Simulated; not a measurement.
In PBEsol (plane waves, PAW), Ir in the fcc (Cu type) structure (Fm-3m) relaxes to a = 3.830 Å. Ir has 12 nearest neighbours from 2.71 Å (cuboctahedral).

Electronic character: metallic (no gap).

Measured, for comparison: a (Å) 3.831 [static lattice; 0 K; as given in Daniel Mejia-Rodriguez, S. B. Trickey, Physical review. B. (2018), arXiv:1807.09216] against 3.830. The calculation is for a static lattice.

The cell was relaxed with PBEsol under the symmetry of its start. No spin polarisation was allowed. Spin–orbit coupling is left out wherever it is not named.

Potentials: the earlier of the program's two PAW sets. The files were generated under PBE; for other functionals the program regenerates the frozen cores, and for LDA and PBEsol the local potential too.
